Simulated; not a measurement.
# AlH3 (triplet): one geometry, many settings at distance Al1–H2 = 1.413 Å

Aim: run AlH3 (triplet) at one geometry under a spread of methods and options, and see what each costs and gives.

Program: an electronic-structure code, Gaussian basis. Level of theory: the settings change from run to run. These are calculated values, not measurements.

16 further runs of the same task are left out: 12 that didn't finish, 4 set aside as unsound or not needed.

### Step 1. What is computed

The geometry derives from a PBE0/def2-TZVP stationary point (not a proven minimum). One bond is set to the value named and the two fragments are kept rigid.

4 atoms, charge 0, spin multiplicity 3.

Atoms are counted from 1 here; the program's logs count them from 0.

Bond lengths: Al1–H2 1.413 Å, H3–H4 0.841 Å.

### Step 2. NEVPT4(SD)(6,5)/def2-SVP

The input, in.yaml:

```yaml
crystal:
  periodic: [false, false, false]
  atoms:
    - {symbol: Al, position_ang: [0.000000, 0.069014, -0.098090]}
    - {symbol: H, position_ang: [0.000000, -1.217098, -0.683311]}
    - {symbol: H, position_ang: [0.420650, -0.315172, 1.654534]}
    - {symbol: H, position_ang: [-0.420650, -0.315172, 1.654534]}
basis:
  gaussian: {orbitals: def2-SVP}
magnetization: {spin_polarized: false, initial_magnetization: 2}
correlation: {method: fic_nevpt4_sd, electrons: outside_noble_gas, active_space: {window: {electrons: 6, orbitals: 5}}}
```

Command:

```bash
$ dft run in.yaml --threads 1 --pin off --events-out ev --progress --plain --max-ram 2393MiB
```

Output:

```text
Functional definition: HF
  name "HF"
  cite "Fock, Z. Phys. 61, 126 (1930) doi:10.1007/BF01340294"
  parent pbe
  exchange = exact_x
  correlation = 0
313 factors; integrals over basis functions are off by at most 1.2e-3 eV
mean field evaluation 1: about -6623.7265 eV, gradient 8.9e0 eV
mean field evaluation 2: about -6623.7296 eV, gradient 8.9e0 eV
mean field evaluation 4: about -6624.5931 eV, gradient 5.6e-1 eV
mean field evaluation 8: about -6624.6005 eV, gradient 2.4e-3 eV
mean field -6624.60045191 eV, -243.4495762924 hartree, gradient 3.6e-6 eV, S^2 2.000000; 0 other end points of the search recorded, 0 dependent functions left out
reference -6624.60045191 eV, -243.4495762924 hartree; 9, 7 occupied and 24, 26 virtual orbitals, 313 factors
state -6625.07370284 eV, -243.4669679431 hartree
state -6625.07370284 eV, -243.4669679431 hartree; corrected -6626.94670732 eV, -243.5357995884 hartree
Total energy: -6626.94670732 eV, -243.5357995884 hartree
```

Wall time 0.6 s (1 thread of Arm Neoverse V1, shared host).

From the report: 48 determinants; active occupations 2.00, 1.98, 1.00, 1.00, 0.02.

### Step 3. CCSD on ROHF/cc-pVDZ

Edit in.yaml of step 2 so:

```diff
@@ -8,4 +8,4 @@
 basis:
-  gaussian: {orbitals: def2-SVP}
+  gaussian: {orbitals: cc-pVDZ, fitting: {mean_field: def2-universal-jkfit}}
 magnetization: {spin_polarized: false, initial_magnetization: 2}
-correlation: {method: fic_nevpt4_sd, electrons: outside_noble_gas, active_space: {window: {electrons: 6, orbitals: 5}}}
+correlation: {method: ccsd, electrons: valence}
```

The command is unchanged.

Output, shortened:

```text
Functional definition: HF
  name "HF"
  cite "Fock, Z. Phys. 61, 126 (1930) doi:10.1007/BF01340294"
  parent pbe
[...]
182 factors; integrals over basis functions are off by at most 3.3e-1 eV
[...]
mean field -6626.75016364 eV, -243.5285767413 hartree, gradient 1.7e-6 eV, S^2 2.000000; 1 other end points of the search recorded, 0 dependent functions left out
[...]
determinant -6626.75016364 eV, -243.5285767413 hartree, with singles and doubles -6629.24509924 eV, -243.6202639335 hartree
determinant -6623.68014553 eV, -243.4157556565 hartree, with singles and doubles -6626.15445141 eV, -243.5066847205 hartree
5 core orbitals not correlated: weight in the atoms' cores, before any rotation towards them, 1.000 or more for the frozen orbitals, at most 0.000 for the correlated occupied ones
reference -6626.75016364 eV, -243.5285767413 hartree; 4, 2 occupied and 24, 26 virtual orbitals, 182 factors
second order -1.87989463 eV of doubles, -0.01566313 eV of singles
cycle   1  -2.49503569 eV  change   -1.0e-4 eV  update   2.4e-4
[...]
cycle   7  -2.49510565 eV  change   -1.3e-6 eV  update   4.4e-7
Total energy: -6629.24526930 eV, -243.6202701828 hartree
```

Wall time 0.42 s (1 thread of Arm Neoverse V1, shared host).

From the report: correlation -2.4951 eV; T1 0.018; largest double amplitude 0.04.

### Step 4. NEVPT2(2,5)/cc-pVDZ

Edit in.yaml of step 3 so:

```diff
@@ -8,4 +8,6 @@
 basis:
-  gaussian: {orbitals: cc-pVDZ, fitting: {mean_field: def2-universal-jkfit}}
+  gaussian: {orbitals: cc-pVDZ}
 magnetization: {spin_polarized: false, initial_magnetization: 2}
-correlation: {method: ccsd, electrons: valence}
+correlation: {method: sc_nevpt2, electrons: outside_noble_gas, active_space: {window: {electrons: 2, orbitals: 5}}}
+accuracy: high
+scf: {lower_state_search: full}
```

Same command.

Output, shortened:

```text
Functional definition: HF
  name "HF"
  cite "Fock, Z. Phys. 61, 126 (1930) doi:10.1007/BF01340294"
  parent pbe
[...]
697 factors; integrals over basis functions are off by at most 3.3e-9 eV
[...]
mean field -6626.75002323 eV, -243.5285715811 hartree, gradient 4.2e-8 eV, S^2 2.000000; 4 other end points of the search recorded, 0 dependent functions left out
reference -6626.75002323 eV, -243.5285715811 hartree; 9, 7 occupied and 24, 26 virtual orbitals, 697 factors
state -6626.84591949 eV, -243.5320957037 hartree
state -6626.84591949 eV, -243.5320957037 hartree; corrected -6628.67708974 eV, -243.5993899692 hartree
WARN: 1 active orbitals are nearly empty or full. The corrections depend on them more than the energy does, and are more stable in an active space without them
Total energy: -6628.67708974 eV, -243.5993899692 hartree
```

Run time: 1.3 s. Hardware: 1 thread of Arm Neoverse V1, shared host.

From the report: 12 determinants; active occupations 0.99, 0.99, 0.01, 0.01, 0.00. The report marks this result as in doubt.

### Step 5. BCCD(T)/cc-pVDZ

Edit in.yaml of step 4 so:

```diff
@@ -10,4 +10,3 @@
 magnetization: {spin_polarized: false, initial_magnetization: 2}
-correlation: {method: sc_nevpt2, electrons: outside_noble_gas, active_space: {window: {electrons: 2, orbitals: 5}}}
-accuracy: high
-scf: {lower_state_search: full}
+hamiltonian: {xc: {name: PBE}}
+correlation: {method: bccd_t, electrons: all}
```

The command is unchanged.

Output, shortened:

```text
Functional definition: PBE
  name "PBE"
  cite "Perdew, Burke & Ernzerhof, Phys. Rev. Lett. 77, 3865 (1996) doi:10.1103/PhysRevLett.77.3865"
  parent pbe
[...]
310 factors; integrals over basis functions are off by at most 9.5e-4 eV
[...]
mean field -6637.76889546 eV, -243.9335076666 hartree, gradient 1.3e-6 eV, S^2 2.000000; 0 other end points of the search recorded, 0 dependent functions left out
reference -6626.47100387 eV, -243.5183178088 hartree; 9, 7 occupied and 24, 26 virtual orbitals, 310 factors
second order -2.15785032 eV of doubles, -0.21007819 eV of singles
cycle   1  -2.76344587 eV  change   -4.0e-1 eV  update   4.6e-2
[...]
cycle   9  -2.90331229 eV  change    7.5e-6 eV  update   6.1e-6
perturbative correction -0.04532185 eV, -0.0016655473 hartree
Total energy: -6629.41963801 eV, -243.6266781147 hartree
```

Wall time 1.8 s (1 thread of Arm Neoverse V1, shared host).

From the report: correlation -2.9486 eV; largest double amplitude 0.04.

### Step 6. HF/cc-pVDZ

Edit in.yaml of step 5 so:

```diff
@@ -9,4 +9,4 @@
   gaussian: {orbitals: cc-pVDZ}
-magnetization: {spin_polarized: false, initial_magnetization: 2}
-hamiltonian: {xc: {name: PBE}}
-correlation: {method: bccd_t, electrons: all}
+magnetization: {spin_polarized: true, initial_magnetization: 2}
+hamiltonian: {xc: hf}
+output: {forces: true, orbitals: {seedname: orbitals}}
```

Same command.

Output, shortened:

```text
Functional definition: HF
  name "HF"
  cite "Fock, Z. Phys. 61, 126 (1930) doi:10.1007/BF01340294"
  parent pbe
[...]
310 factors; integrals over basis functions are off by at most 9.5e-4 eV
[...]
mean field -6626.77485299 eV, -243.5294840582 hartree, gradient 2.5e-5 eV, S^2 2.003028; 0 other end points of the search recorded, 0 dependent functions left out
[...]
reference -6626.77485299 eV, -243.5294840582 hartree; 9, 7 occupied and 24, 26 virtual orbitals, 310 factors
Total energy: -6626.77485299 eV, -243.5294840582 hartree
Atom 0 at     0.000000     0.069014    -0.098090 Å, force    -0.000000     3.056757     0.945185 eV/Å
Atom 1 at     0.000000    -1.217098    -0.683311 Å, force     0.000000    -2.975839    -1.371046 eV/Å
Atom 2 at     0.420650    -0.315172     1.654534 Å, force    -0.814310    -0.040459     0.212930 eV/Å
Atom 3 at    -0.420650    -0.315172     1.654534 Å, force     0.814310    -0.040459     0.212930 eV/Å
Dipole moment:     0.000000     0.055261     0.225254 e Å
```

It took 0.21 s on 1 thread of Arm Neoverse V1, shared host.

From the report: ⟨S²⟩ of the determinant 2.003 (pure triplet: 2.00).

### Step 7. CASSCF(2,8)/def2-mTZVP

Edit in.yaml of step 6 so:

```diff
@@ -8,5 +8,4 @@
 basis:
-  gaussian: {orbitals: cc-pVDZ}
-magnetization: {spin_polarized: true, initial_magnetization: 2}
-hamiltonian: {xc: hf}
-output: {forces: true, orbitals: {seedname: orbitals}}
+  gaussian: {orbitals: def2-mTZVP}
+magnetization: {spin_polarized: false, initial_magnetization: 2}
+correlation: {active_space: {window: {electrons: 2, orbitals: 8}}}
```

Launched as before.

Output:

```text
Functional definition: HF
  name "HF"
  cite "Fock, Z. Phys. 61, 126 (1930) doi:10.1007/BF01340294"
  parent pbe
  exchange = exact_x
  correlation = 0
303 factors; integrals over basis functions are off by at most 1.1e-3 eV
mean field evaluation 1: about -6625.6533 eV, gradient 9.1e0 eV
mean field evaluation 2: about -6625.6547 eV, gradient 9.0e0 eV
mean field evaluation 4: about -6626.5702 eV, gradient 6.6e-1 eV
mean field evaluation 8: about -6626.5791 eV, gradient 4.3e-3 eV
mean field -6626.57910100 eV, -243.5222903052 hartree, gradient 6.8e-6 eV, S^2 2.000000; 0 other end points of the search recorded, 0 dependent functions left out
reference -6626.57910100 eV, -243.5222903052 hartree; 9, 7 occupied and 22, 24 virtual orbitals, 303 factors
state -6626.67732308 eV, -243.5258998999 hartree
Total energy: -6626.67732308 eV, -243.5258998999 hartree
```

Wall time 0.66 s (1 thread of Arm Neoverse V1, shared host).

From the report: 64 determinants; active occupations 0.99, 0.99, 0.00, 0.00, 0.00, 0.00, 0.00, 0.00.

### Step 8. CCSDT on UHF/cc-pVDZ

Edit in.yaml of step 7 so:

```diff
@@ -8,4 +8,6 @@
 basis:
-  gaussian: {orbitals: def2-mTZVP}
-magnetization: {spin_polarized: false, initial_magnetization: 2}
-correlation: {active_space: {window: {electrons: 2, orbitals: 8}}}
+  gaussian: {orbitals: cc-pVDZ}
+magnetization: {spin_polarized: true, initial_magnetization: 2}
+correlation: {method: ccsdt, electrons: outside_noble_gas}
+accuracy: high
+scf: {lower_state_search: off}
```

Launched as before.

Output, shortened:

```text
Functional definition: HF
  name "HF"
  cite "Fock, Z. Phys. 61, 126 (1930) doi:10.1007/BF01340294"
  parent pbe
[...]
697 factors; integrals over basis functions are off by at most 3.3e-9 eV
[...]
mean field -6626.77490225 eV, -243.5294858682 hartree, gradient 3.7e-8 eV, S^2 2.003028; 0 other end points of the search recorded, 0 dependent functions left out
5 core orbitals not correlated: weight in the atoms' cores, before any rotation towards them, 1.000 or more for the frozen orbitals, at most 0.000 for the correlated occupied ones
reference -6626.77490225 eV, -243.5294858682 hartree; 4, 2 occupied and 24, 26 virtual orbitals, 697 factors
second order -1.88173844 eV of doubles, -0.00000000 eV of singles
cycle   1  -2.30109595 eV  change   -4.2e-1 eV  update   5.3e-2
[...]
cycle  23  -2.52792624 eV  change   8.7e-11 eV  update  2.8e-10
Total energy: -6629.30282849 eV, -243.6223854440 hartree
Checks for a lower state left out: stability, starts, cluster_reference, orbital_swaps, neighbouring_geometries, increment
```

Wall time 2.3 s (1 thread of Arm Neoverse V1, shared host).

From the report: ⟨S²⟩ of the determinant 2.003 (pure triplet: 2.00); correlation -2.5279 eV; T1 0.015; largest double amplitude 0.04.

### Step 9. CASSCF(2,7)/6-31G

The input, in.yaml:

```yaml
crystal:
  periodic: [false, false, false]
  atoms:
    - {symbol: Al, position_ang: [0.000000, 0.069014, -0.098090]}
    - {symbol: H, position_ang: [0.000000, -1.217098, -0.683311]}
    - {symbol: H, position_ang: [0.420650, -0.315172, 1.654534]}
    - {symbol: H, position_ang: [-0.420650, -0.315172, 1.654534]}
basis:
  gaussian: {orbitals: 6-31G}
magnetization: {spin_polarized: false, initial_magnetization: 2}
hamiltonian: {pseudopotentials: {relativity: scalar}}
correlation: {active_space: {window: {electrons: 2, orbitals: 7}}}
output: {forces: true}
```

The command is unchanged.

Output, shortened:

```text
Functional definition: HF
  name "HF"
  cite "Fock, Z. Phys. 61, 126 (1930) doi:10.1007/BF01340294"
  parent pbe
[...]
234 factors; integrals over basis functions are off by at most 9.3e-4 eV
[...]
mean field -6636.35922672 eV, -243.8817032960 hartree, gradient 2.5e-6 eV, S^2 2.000000; 0 other end points of the search recorded, 0 dependent functions left out
reference -6636.35922672 eV, -243.8817032960 hartree; 9, 7 occupied and 10, 12 virtual orbitals, 234 factors
state -6636.41468390 eV, -243.8837413100 hartree
[...]
Total energy: -6636.41468390 eV, -243.8837413100 hartree
Relativity: scalar
Atom 0 at     0.000000     0.069014    -0.098090 Å, force    -0.000000     3.487944     0.464786 eV/Å
Atom 1 at     0.000000    -1.217098    -0.683311 Å, force     0.000000    -3.235612    -1.411138 eV/Å
Atom 2 at     0.420650    -0.315172     1.654534 Å, force    -1.311557    -0.126166     0.473176 eV/Å
Atom 3 at    -0.420650    -0.315172     1.654534 Å, force     1.311557    -0.126166     0.473176 eV/Å
Dipole moment:     0.000000     0.086553     0.223013 e Å
```

Wall time 0.39 s (1 thread of Arm Neoverse V1, shared host).

From the report: 49 determinants; active occupations 1.00, 1.00, 0.00, 0.00, 0.00, 0.00, 0.00.

### Step 10. MP2 on ROHF/cc-pVDZ

Edit in.yaml of step 9 so:

```diff
@@ -8,6 +8,4 @@
 basis:
-  gaussian: {orbitals: 6-31G}
+  gaussian: {orbitals: cc-pVDZ}
 magnetization: {spin_polarized: false, initial_magnetization: 2}
-hamiltonian: {pseudopotentials: {relativity: scalar}}
-correlation: {active_space: {window: {electrons: 2, orbitals: 7}}}
-output: {forces: true}
+correlation: {method: mp2, electrons: outside_noble_gas}
```

The command is unchanged.

Output:

```text
Functional definition: HF
  name "HF"
  cite "Fock, Z. Phys. 61, 126 (1930) doi:10.1007/BF01340294"
  parent pbe
  exchange = exact_x
  correlation = 0
310 factors; integrals over basis functions are off by at most 9.5e-4 eV
mean field evaluation 1: about -6625.8264 eV, gradient 8.7e0 eV
mean field evaluation 2: about -6625.8289 eV, gradient 8.7e0 eV
mean field evaluation 4: about -6626.7418 eV, gradient 5.8e-1 eV
mean field evaluation 8: about -6626.7500 eV, gradient 2.4e-3 eV
mean field -6626.74997412 eV, -243.5285697765 hartree, gradient 2.7e-6 eV, S^2 2.000000; 0 other end points of the search recorded, 0 dependent functions left out
mean field evaluation 16: about -6626.7681 eV, gradient 4.1e-1 eV
5 core orbitals not correlated: weight in the atoms' cores, before any rotation towards them, 1.000 or more for the frozen orbitals, at most 0.000 for the correlated occupied ones
reference -6626.74997412 eV, -243.5285697765 hartree; 4, 2 occupied and 24, 26 virtual orbitals, 310 factors
second order -1.88783547 eV of doubles, -0.01566238 eV of singles
Total energy: -6628.65347197 eV, -243.5985220322 hartree
```

It took 0.18 s on 1 thread of Arm Neoverse V1, shared host.

### Step 11. All runs side by side

Where basis and cores are those of an earlier FCI/cc-pVDZ run (-6629.3033 eV), and the state is the same kind, the miss against it is given. † marks a result that the program doubts.

```csv
level,correlated,functions,energy (eV),from FCI (meV),time
"NEVPT4(SD)(6,5)/def2-SVP",outside noble gas,33,-6626.9467,,0.6 s
CCSD on ROHF/cc-pVDZ,valence,33,-6629.2453,58.1,0.42 s
"NEVPT2(2,5)/cc-pVDZ †",outside noble gas,33,-6628.6771,626.2,1.3 s
BCCD(T)/cc-pVDZ (on PBE orbitals),all,33,-6629.4196,,1.8 s
HF/cc-pVDZ,,33,-6626.7749,2528.5,0.21 s
"CASSCF(2,8)/def2-mTZVP",,31,-6626.6773,,0.66 s
CCSDT on UHF/cc-pVDZ,outside noble gas,33,-6629.3028,0.5,2.3 s
"CASSCF(2,7)/6-31G (relativity set)",,19,-6636.4147,,0.39 s
MP2 on ROHF/cc-pVDZ,outside noble gas,33,-6628.6535,649.9,0.18 s
```

### Step 12. Outcome

| quantity | value |
| --- | --- |
| runs | 9 |
| quickest | MP2 on ROHF/cc-pVDZ, 0.18 s |
| slowest | CCSDT on UHF/cc-pVDZ, 2.3 s |

**Reading.** Total energies in different bases, with other cores or another treatment of relativity can't be set against each other. CCSDT on UHF/cc-pVDZ took 13 times as long as MP2 on ROHF/cc-pVDZ; the jobs differ in more than the method. Among the correlated runs with a miss given, it spans +1 to +650 meV. Hartree-Fock, CASSCF and CASCI lack dynamic correlation by design.
